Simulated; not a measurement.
Task: C (diamond, space group No. 227) is relaxed with DFT-PBE with PAW potentials. What lattice parameters of the conventional cell result?

Result: a = 3.572 Å.

Task: Is it a metal or does it have a gap at this level?

Result: A gap of 4.13 eV, indirect.

Measured, for comparison: gap (eV) 5.48 [0 K or low temperature; as given in arXiv:1206.3780] against 4.13; a (Å) 3.553 [static lattice; 0 K; as given in Daniel Mejia-Rodriguez, S. B. Trickey, Physical review. B. (2018), arXiv:1807.09216] against 3.572. The calculation is for a static lattice.

Space group Fd-3m (diamond). The PBE relaxation started from a hypothetical tetragonal β-tin-type cell and ended in the cubic diamond structure. The volume moved by -26 % from that start.

Potentials: the later of the program's two PAW sets.
